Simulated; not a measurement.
# PH− (doublet): correlated methods under varied settings at distance P1–H2 = 2.687 Å

What do other methods and options give for PH− (doublet) at this geometry, and how long do they take?

Computed with an electronic-structure code, Gaussian basis. Level: the settings change from run to run.

20 further runs of the same task are left out: 1 for a known fault of the program, 16 that didn't finish, 3 set aside as unsound or not needed.

## Step 1: The system

The geometry derives from a PBE0/def2-TZVPD stationary point (not a proven minimum). One bond is set to the value named and the two fragments are kept rigid.

2 atoms, charge -1, spin multiplicity 2.

Atoms are counted from 1 here; the program's logs count them from 0.

No contacts short enough for the rule that draws bonds.

## Step 2: NEVPT2(3,8)/def2-mTZVP

The input, in.yaml:

```yaml
crystal:
  periodic: [false, false, false]
  atoms:
    - {symbol: P, position_ang: [0.000000, 0.000000, 0.000000]}
    - {symbol: H, position_ang: [0.000000, 0.000000, 2.687000]}
basis:
  gaussian: {orbitals: def2-mTZVP}
total_charge: -1
magnetization: {spin_polarized: false, initial_magnetization: 1}
correlation: {method: sc_nevpt2, electrons: all, active_space: {window: {electrons: 3, orbitals: 8}}}
scf: {lower_state_search: off}
```

The run is started by

```bash
dft run in.yaml --threads 1 --pin off --events-out ev --progress --plain --max-ram 2393MiB
```

Log:

```text
Functional definition: HF
  name "HF"
  cite "Fock, Z. Phys. 61, 126 (1930) doi:10.1007/BF01340294"
  parent pbe
  exchange = exact_x
  correlation = 0
these checks for a lower state are left out or cut short: stability, starts, cluster_reference, orbital_swaps, neighbouring_geometries, increment
210 factors; integrals over basis functions are off by at most 2.6e-4 eV
mean field evaluation 1: about -9282.3950 eV, gradient 1.3e1 eV
mean field evaluation 2: about -9282.3984 eV, gradient 1.3e1 eV
mean field evaluation 4: about -9283.3815 eV, gradient 9.7e-1 eV
mean field evaluation 8: about -9283.3907 eV, gradient 1.4e-3 eV
mean field -9283.39070595 eV, -341.1583159353 hartree, gradient 3.0e-6 eV, S^2 0.750000; 0 other end points of the search recorded, 0 dependent functions left out
reference -9283.39070595 eV, -341.1583159353 hartree; 9, 8 occupied and 16, 17 virtual orbitals, 210 factors
state -9284.32539739 eV, -341.1926652123 hartree
state -9284.32539739 eV, -341.1926652123 hartree; corrected -9286.74377362 eV, -341.2815388996 hartree
Total energy: -9286.74377362 eV, -341.2815388996 hartree
Checks for a lower state left out: stability, starts, cluster_reference, orbital_swaps, neighbouring_geometries, increment
```

Wall time 0.57 s (1 thread of Arm Neoverse V2, shared host).

From the report: 224 determinants; active occupations 1.96, 1.00, 0.02, 0.01, 0.01, 0.01, 0.00, 0.00.

## Step 3: HF/6-31++G**

The input, in.yaml:

```yaml
crystal:
  periodic: [false, false, false]
  atoms:
    - {symbol: P, position_ang: [0.000000, 0.000000, 0.000000]}
    - {symbol: H, position_ang: [0.000000, 0.000000, 2.687000]}
basis:
  gaussian: {orbitals: "6-31++G**"}
total_charge: -1
magnetization: {spin_polarized: false, initial_magnetization: 1}
hamiltonian: {xc: hf}
output: {orbitals: {seedname: orbitals}}
```

Same command.

Log:

```text
Functional definition: HF
  name "HF"
  cite "Fock, Z. Phys. 61, 126 (1930) doi:10.1007/BF01340294"
  parent pbe
  exchange = exact_x
  correlation = 0
251 factors; integrals over basis functions are off by at most 2.2e-4 eV
mean field evaluation 1: about -9281.1893 eV, gradient 1.6e1 eV
mean field evaluation 2: about -9281.2181 eV, gradient 1.5e1 eV
mean field evaluation 4: about -9283.0150 eV, gradient 1.5e0 eV
mean field evaluation 8: about -9283.0572 eV, gradient 1.7e-1 eV
mean field evaluation 16: about -9272.1066 eV, gradient 2.0e1 eV
mean field evaluation 32: about -9281.6226 eV, gradient 3.8e0 eV
mean field evaluation 64: about -9282.1182 eV, gradient 3.7e-1 eV
mean field evaluation 96: about -9283.0572 eV, gradient 1.6e-1 eV
mean field evaluation 128: about -9283.0577 eV, gradient 2.1e-5 eV
mean field -9283.05770504 eV, -341.1460783778 hartree, gradient 2.1e-5 eV, S^2 0.750000; 4 other end points of the search recorded, 0 dependent functions left out
reference -9283.05770504 eV, -341.1460783778 hartree; 9, 8 occupied and 20, 21 virtual orbitals, 251 factors
Total energy: -9283.05770504 eV, -341.1460783778 hartree
```

Run time: 0.21 s. Hardware: 1 thread of Arm Neoverse V2, shared host.

## Step 4: CISD/6-31++G**

Changes to in.yaml since step 3:

```diff
@@ -9,3 +9,4 @@
 magnetization: {spin_polarized: false, initial_magnetization: 1}
-hamiltonian: {xc: hf}
-output: {orbitals: {seedname: orbitals}}
+correlation: {active_space: {ras: {orbitals: [3, 1, 20], electrons: 7, max_holes: 2, max_particles: 2}, fixed_orbitals: true}}
+scf: {lower_state_search: off}
+output: {forces: true}
```

The command is unchanged.

Log, shortened:

```text
Functional definition: HF
  name "HF"
  cite "Fock, Z. Phys. 61, 126 (1930) doi:10.1007/BF01340294"
  parent pbe
[...]
251 factors; integrals over basis functions are off by at most 2.2e-4 eV
[...]
mean field -9283.05770504 eV, -341.1460783778 hartree, gradient 2.6e-6 eV, S^2 0.750000; 0 other end points of the search recorded, 0 dependent functions left out
reference -9283.05770504 eV, -341.1460783778 hartree; 9, 8 occupied and 20, 21 virtual orbitals, 251 factors
state -9286.44599851 eV, -341.2705958660 hartree
[...]
Total energy: -9286.44599851 eV, -341.2705958660 hartree
Atom 0 at     0.000000     0.000000     0.000000 Å, force    -0.000000     0.000000     1.594084 eV/Å
Atom 1 at     0.000000     0.000000     2.687000 Å, force     0.000000    -0.000000    -1.594084 eV/Å
Dipole moment:     0.000000    -0.000000    -0.674530 e Å
Checks for a lower state left out: starts, cluster_reference, orbital_swaps, neighbouring_geometries, increment
```

Run time: 0.69 s. Hardware: 1 thread of Arm Neoverse V2, shared host.

From the report: 2,835 determinants.

## Step 5: NEVPT2(1,5)/def2-SVPD

The input, in.yaml:

```yaml
crystal:
  periodic: [false, false, false]
  atoms:
    - {symbol: P, position_ang: [0.000000, 0.000000, 0.000000]}
    - {symbol: H, position_ang: [0.000000, 0.000000, 2.687000]}
basis:
  gaussian: {orbitals: def2-SVPD}
total_charge: -1
magnetization: {spin_polarized: false, initial_magnetization: 1}
correlation: {method: sc_nevpt2, electrons: valence, active_space: {window: {electrons: 1, orbitals: 5}}}
accuracy: high
```

The command is unchanged.

Log, shortened:

```text
Functional definition: HF
  name "HF"
  cite "Fock, Z. Phys. 61, 126 (1930) doi:10.1007/BF01340294"
  parent pbe
[...]
496 factors; integrals over basis functions are off by at most 3.2e-9 eV
[...]
mean field -9279.98885761 eV, -341.0333003150 hartree, gradient 2.3e-8 eV, S^2 0.750000; 6 other end points of the search recorded, 0 dependent functions left out
reference -9279.98885761 eV, -341.0333003150 hartree; 9, 8 occupied and 23, 24 virtual orbitals, 496 factors
state -9279.98885761 eV, -341.0333003150 hartree
state -9279.98885761 eV, -341.0333003150 hartree; corrected -9283.07011026 eV, -341.1465342611 hartree
WARN: 4 active orbitals are nearly empty or full. The corrections depend on them more than the energy does, and are more stable in an active space without them
Total energy: -9283.07011026 eV, -341.1465342611 hartree
```

Run time: 1.1 s. Hardware: 1 thread of Arm Neoverse V2, shared host.

From the report: 2 determinants; active occupations 1.00, 0.00, 0.00, 0.00, 0.00. The report marks this result as in doubt.

## Step 6: CCSD(T)/6-31++G**

The input, in.yaml:

```yaml
crystal:
  periodic: [false, false, false]
  atoms:
    - {symbol: P, position_ang: [0.000000, 0.000000, 0.000000]}
    - {symbol: H, position_ang: [0.000000, 0.000000, 2.687000]}
basis:
  gaussian: {orbitals: "6-31++G**", point_charges: [{charge: 0.50, position_ang: [2.829, 0.229, -0.081]}]}
total_charge: -1
magnetization: {spin_polarized: false, initial_magnetization: 1}
hamiltonian: {xc: {name: r2SCAN}}
correlation: {method: ccsd_t, electrons: all, diis_vectors: 2}
```

Launched as before.

Log, shortened:

```text
Functional definition: r2SCAN
  name "r2SCAN"
  cite "Furness, Kaplan, Ning, Perdew & Sun, J. Phys. Chem. Lett. 11, 8208 (2020) doi:10.1021/acs.jpclett.0c02405"
  cite "Furness, Kaplan, Ning, Perdew & Sun, J. Phys. Chem. Lett. 11, 9248 (2020) doi:10.1021/acs.jpclett.0c03077"
  parent r2scan
[...]
251 factors; integrals over basis functions are off by at most 2.2e-4 eV
[...]
mean field -9302.62384814 eV, -341.8651208743 hartree, gradient 6.4e-6 eV, S^2 0.750000; 9 other end points of the search recorded, 0 dependent functions left out
unrestricted determinant -9286.96469233 eV, -341.2896575124 hartree, S^2 1.6605
reference -9285.33815251 eV, -341.2298832763 hartree; 9, 8 occupied and 20, 21 virtual orbitals, 251 factors
second order -3.53084695 eV of doubles, -0.28581841 eV of singles
cycle   1  -4.02507982 eV  change   -2.2e-1 eV  update   1.2e-1
[...]
cycle  23  -4.49427979 eV  change   -7.9e-6 eV  update   6.5e-6
perturbative correction -0.24837962 eV, -0.0091277825 hartree
Total energy: -9290.08081192 eV, -341.4041727950 hartree
```

Wall time 3.6 s (1 thread of Arm Neoverse V2, shared host).

From the report: correlation -4.7427 eV; T1 0.041; largest double amplitude 0.22. The orbitals are Kohn-Sham ones, so correlation energy and T1 don't compare with those on Hartree-Fock orbitals.

## Step 7: MP2 on UHF/6-31++G**

The input, in.yaml:

```yaml
crystal:
  periodic: [false, false, false]
  atoms:
    - {symbol: P, position_ang: [0.000000, 0.000000, 0.000000]}
    - {symbol: H, position_ang: [0.000000, 0.000000, 2.687000]}
basis:
  gaussian: {orbitals: "6-31++G**"}
total_charge: -1
magnetization: {spin_polarized: true, initial_magnetization: 1}
correlation: {method: mp2, electrons: all}
```

Same command.

Log, shortened:

```text
Functional definition: HF
  name "HF"
  cite "Fock, Z. Phys. 61, 126 (1930) doi:10.1007/BF01340294"
  parent pbe
[...]
251 factors; integrals over basis functions are off by at most 2.2e-4 eV
[...]
mean field -9284.02263916 eV, -341.1815390526 hartree, gradient 5.7e-6 eV, S^2 1.592783; 19 other end points of the search recorded, 0 dependent functions left out
reference -9284.02263916 eV, -341.1815390526 hartree; 9, 8 occupied and 20, 21 virtual orbitals, 251 factors
second order -2.34370280 eV of doubles, -0.00000000 eV of singles
Total energy: -9286.36634196 eV, -341.2676685420 hartree
```

Run time: 0.54 s. Hardware: 1 thread of Arm Neoverse V2, shared host.

From the report: ⟨S²⟩ of the determinant 1.593 (pure doublet: 0.75). The determinant is far from a pure spin state, so its energy mixes those of several spin states (harmless only where they are near-degenerate, as at dissociation).

## Step 8: CISD/6-31G

The input, in.yaml:

```yaml
crystal:
  periodic: [false, false, false]
  atoms:
    - {symbol: P, position_ang: [0.000000, 0.000000, 0.000000]}
    - {symbol: H, position_ang: [0.000000, 0.000000, 2.687000]}
basis:
  gaussian: {orbitals: 6-31G}
total_charge: -1
magnetization: {spin_polarized: false, initial_magnetization: 1}
correlation: {active_space: {ras: {orbitals: [3, 1, 6], electrons: 7, max_holes: 2, max_particles: 2}, fixed_orbitals: true}}
output: {forces: true}
```

The command is unchanged.

Log, shortened:

```text
Functional definition: HF
  name "HF"
  cite "Fock, Z. Phys. 61, 126 (1930) doi:10.1007/BF01340294"
  parent pbe
[...]
175 factors; integrals over basis functions are off by at most 1.7e-4 eV
[...]
mean field -9282.37786753 eV, -341.1210948102 hartree, gradient 3.0e-6 eV, S^2 0.750000; 8 other end points of the search recorded, 0 dependent functions left out
reference -9282.37786753 eV, -341.1210948102 hartree; 9, 8 occupied and 6, 7 virtual orbitals, 175 factors
state -9284.47341124 eV, -341.1981046209 hartree
[...]
Total energy: -9284.47341124 eV, -341.1981046209 hartree
Atom 0 at     0.000000     0.000000     0.000000 Å, force     0.000000    -0.000000     1.421228 eV/Å
Atom 1 at     0.000000     0.000000     2.687000 Å, force    -0.000000     0.000000    -1.421228 eV/Å
Dipole moment:    -0.000000    -0.000000    -0.334869 e Å
```

Run time: 0.18 s. Hardware: 1 thread of Arm Neoverse V2, shared host.

From the report: 292 determinants.

## Step 9: CCSDT(Q) on UHF/def2-mTZVP

The input, in.yaml:

```yaml
crystal:
  periodic: [false, false, false]
  atoms:
    - {symbol: P, position_ang: [0.000000, 0.000000, 0.000000]}
    - {symbol: H, position_ang: [0.000000, 0.000000, 2.687000]}
basis:
  gaussian: {orbitals: def2-mTZVP}
total_charge: -1
magnetization: {spin_polarized: true, initial_magnetization: 1}
correlation: {method: ccsdt_q, electrons: outside_noble_gas}
accuracy: high
scf: {omitted_lower_state_checks: [cluster_reference]}
```

The command is unchanged.

Log, shortened:

```text
Functional definition: HF
  name "HF"
  cite "Fock, Z. Phys. 61, 126 (1930) doi:10.1007/BF01340294"
  parent pbe
[...]
364 factors; integrals over basis functions are off by at most 3.2e-9 eV
[...]
mean field -9284.28913181 eV, -341.1913324767 hartree, gradient 1.6e-8 eV, S^2 1.557757; 19 other end points of the search recorded, 0 dependent functions left out
5 core orbitals not correlated: weight in the atoms' cores, before any rotation towards them, 1.000 or more for the frozen orbitals, at most 0.000 for the correlated occupied ones
reference -9284.28913181 eV, -341.1913324767 hartree; 4, 3 occupied and 16, 17 virtual orbitals, 364 factors
second order -1.98255974 eV of doubles, -0.00000000 eV of singles
cycle   1  -2.33770830 eV  change   -3.6e-1 eV  update   5.6e-2
[...]
cycle  42  -2.87144749 eV  change   1.4e-10 eV  update  2.7e-10
perturbative correction -0.00853276 eV, -0.0003135730 hartree
Total energy: -9287.16911205 eV, -341.2971697986 hartree
Checks for a lower state left out: cluster_reference
```

It took 3.2 s on 1 thread of Arm Neoverse V2, shared host.

From the report: ⟨S²⟩ of the determinant 1.558 (pure doublet: 0.75); correlation -2.8800 eV; T1 0.103; largest double amplitude 0.36. The determinant is far from a pure spin state, so its energy mixes those of several spin states (harmless only where they are near-degenerate, as at dissociation).

## Step 10: CCSDT/6-31G

The input, in.yaml:

```yaml
crystal:
  periodic: [false, false, false]
  atoms:
    - {symbol: P, position_ang: [0.000000, 0.000000, 0.000000]}
    - {symbol: H, position_ang: [0.000000, 0.000000, 2.687000]}
basis:
  gaussian: {orbitals: 6-31G, fitting: {mean_field: def2-universal-jkfit}, point_charges: [{charge: -0.50, position_ang: [4.390, -0.601, 0.134]}]}
total_charge: -1
magnetization: {spin_polarized: false, initial_magnetization: 1}
hamiltonian: {xc: {name: PBE}}
correlation: {method: ccsdt, electrons: outside_noble_gas}
```

Launched as before.

Log, shortened:

```text
Functional definition: PBE
  name "PBE"
  cite "Perdew, Burke & Ernzerhof, Phys. Rev. Lett. 77, 3865 (1996) doi:10.1103/PhysRevLett.77.3865"
  parent pbe
[...]
146 factors; integrals over basis functions are off by at most 1.8e-1 eV
[...]
mean field -9294.19321435 eV, -341.5553007968 hartree, gradient 2.2e-6 eV, S^2 0.750000; 9 other end points of the search recorded, 0 dependent functions left out
[...]
unrestricted determinant -9281.89035906 eV, -341.1031792040 hartree, S^2 1.5616
5 core orbitals not correlated: weight in the atoms' cores, before any rotation towards them, 1.000 or more for the frozen orbitals, at most 0.000 for the correlated occupied ones
reference -9280.55655871 eV, -341.0541629455 hartree; 4, 3 occupied and 6, 7 virtual orbitals, 146 factors
second order -1.63198148 eV of doubles, -0.23575146 eV of singles
cycle   1  -2.00601587 eV  change   -3.1e-1 eV  update   8.9e-2
[...]
cycle  21  -2.51187756 eV  change    1.3e-7 eV  update   6.5e-7
WARN: these amplitudes may be one of several solutions (largest doubles amplitude 0.36, level shift 1.26 eV)
Total energy: -9283.06843628 eV, -341.1464727433 hartree
```

Wall time 1.1 s (1 thread of Arm Neoverse V2, shared host).

From the report: correlation -2.5119 eV; T1 0.041; largest double amplitude 0.36. The orbitals are Kohn-Sham ones, so correlation energy and T1 don't compare with those on Hartree-Fock orbitals. The report flags that the cluster equations may have other roots.

## Step 11: The runs in one table

Where basis and cores are those of an earlier FCI/6-31++G** run (-9286.9914 eV), and the state is the same kind, the miss against it is given. † marks a result that the program doubts.

| level | correlated | functions | energy (eV) | from FCI (meV) | time |
| --- | --- | --- | --- | --- | --- |
| NEVPT2(3,8)/def2-mTZVP | all | 25 | -9286.7438 |  | 0.57 s |
| HF/6-31++G** |  | 29 | -9283.0577 | 3933.7 | 0.21 s |
| CISD/6-31++G** | outside noble gas | 29 | -9286.4460 | 545.4 | 0.69 s |
| NEVPT2(1,5)/def2-SVPD † | valence | 32 | -9283.0701 |  | 1.1 s |
| CCSD(T)/6-31++G** (beside a point charge, on r2SCAN orbitals) | all | 29 | -9290.0808 |  | 3.6 s |
| MP2 on UHF/6-31++G** | all | 29 | -9286.3663 |  | 0.54 s |
| CISD/6-31G | outside noble gas | 15 | -9284.4734 |  | 0.18 s |
| CCSDT(Q) on UHF/def2-mTZVP | outside noble gas | 25 | -9287.1691 |  | 3.2 s |
| CCSDT/6-31G (beside a point charge, on PBE orbitals) † | outside noble gas | 15 | -9283.0684 |  | 1.1 s |

## Step 12: Summary of results

| quantity | value |
| --- | --- |
| runs | 9 |
| quickest | CISD/6-31G, 0.18 s |
| slowest | CCSD(T)/6-31++G** (beside a point charge, on r2SCAN orbitals), 3.6 s |

Total energies in different bases, with other cores or another treatment of relativity can't be set against each other. CCSD(T)/6-31++G** (beside a point charge, on r2SCAN orbitals) took 20 times as long as CISD/6-31G; the jobs differ in more than the method. Hartree-Fock, CASSCF and CASCI lack dynamic correlation by design.
